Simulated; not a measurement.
**Computed properties of Ni**

Ni:
```cif
data_Ni4
_chemical_formula_sum 'Ni4'
_space_group_name_H-M_alt 'Fm-3m'
_space_group_IT_number 225
_space_group_name_Hall '-F 4 2 3'
_cell_length_a 3.45711
_cell_length_b 3.45711
_cell_length_c 3.45711
_cell_angle_alpha 90.000
_cell_angle_beta 90.000
_cell_angle_gamma 90.000
loop_
_atom_site_label
_atom_site_type_symbol
_atom_site_symmetry_multiplicity
_atom_site_Wyckoff_symbol
_atom_site_fract_x
_atom_site_fract_y
_atom_site_fract_z
_atom_site_occupancy
Ni1 Ni 4 a 0.00000 0.00000 0.00000 1
```
(The calculation used a cell of 1 atom; values per cell refer to that cell.)

Space group Fm-3m (No. 225), fcc (Cu type); conventional cell a = b = c = 3.4571 Å, α = β = γ = 90.00°.

Method: PBEsol in a plane-wave PAW code. The cell and atoms are relaxed at this level. Other levels are named where they apply.

**Cell and energy**

| Quantity | Result |
|---|---|
| Volume per atom | 10.33 Å³ |
| Density | 9.44 g/cm³ |

**Electronic structure**

| Item | Value |
|---|---|
| Electronic character | metallic (no gap) |
| Density of states at the Fermi level | 3.9 states/eV per atom (mean over ±0.08 eV) |

**Magnetism**

| Quantity | Value |
|---|---|
| Magnetic order | non-magnetic (starting moments vanished) |

**Mechanics**

| Quantity | Value |
|---|---|
| Bulk modulus (Birch–Murnaghan fit) | 234 GPa |
| Pressure derivative B′ | 4.8 |
| Elastic constants (relaxed ions, GPa) | C11 = 306, C12 = 199, C44 = 144 |
| Mechanical stability | stable (all eigenvalues of C positive) |
| Hill bulk and shear moduli | 235 and 96.6 GPa |
| Young's modulus | 255 GPa |
| Poisson's ratio | 0.32 |
| Debye temperature from the elastic constants | 490 K |

Measured values beside these (the calculation is for a static lattice, so differences also hold thermal and zero-point effects unless the basis says static lattice):

| quantity | measured | PBEsol | basis and source |
|---|---|---|---|
| a (Å) | 3.508 | 3.457 | static lattice; 0 K; static lattice: zero-point anharmonic expansion removed; as given in Daniel Mejia-Rodriguez, S. B. Trickey, Physical review. B. (2018), arXiv:1807.09216 |
| B₀ (GPa) | 192 | 234 | static lattice; 0 K; 0 K value with the zero-point phonon effect removed; as given in Daniel Mejia-Rodriguez, S. B. Trickey, Physical review. B. (2018), arXiv:1807.09216 |
| C11 (GPa) | 261 | 306 | 0 K or low temperature; 0 K; low-temperature values given for 0 K; zero-point effects included; as given in Changle Li, Song Lu, Levente Vitos, Scripta Materialia (2021), arXiv:2102.01972 |
| C12 (GPa) | 151 | 199 | 0 K or low temperature; 0 K; low-temperature values given for 0 K; zero-point effects included; as given in Changle Li, Song Lu, Levente Vitos, Scripta Materialia (2021), arXiv:2102.01972 |
| C44 (GPa) | 132 | 144 | 0 K or low temperature; 0 K; low-temperature values given for 0 K; zero-point effects included; as given in Changle Li, Song Lu, Levente Vitos, Scripta Materialia (2021), arXiv:2102.01972 |

The PBEsol relaxation kept the symmetry of its start. The workflow began spin-polarised and lost its moments. Textbook magnetic order: ferromagnetic. As this level gives no gap, shear constants depend on the k-mesh and smearing (Fermi–Dirac, 0.1 eV here). On the denser mesh and wider smearing of the elastic run this cell carries a stress of 0.6 GPa.

Potentials: the earlier of the program's two PAW sets. The files were generated under PBE; for other functionals the program regenerates the frozen cores, and for LDA and PBEsol the local potential too.
